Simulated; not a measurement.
In the unnamed program at the LDA level (PAW), Pt in the fcc (Cu type) structure (Fm-3m) relaxes to a = 3.894 Å. Pt has 12 nearest neighbours from 2.75 Å (cuboctahedral).

Electronic character: metallic (no gap).

Measured, for comparison: a (Å) 3.913 [static lattice; 0 K; as given in Daniel Mejia-Rodriguez, S. B. Trickey, Physical review. B. (2018), arXiv:1807.09216] against 3.894. The calculation is for a static lattice.

Symmetry was held in the LDA relaxation. The run is not spin-polarised. Spin–orbit coupling is left out wherever it is not named.

Potentials: the earlier of the program's two PAW sets. The files were generated under PBE; for other functionals the program regenerates the frozen cores, and for LDA and PBEsol the local potential too.
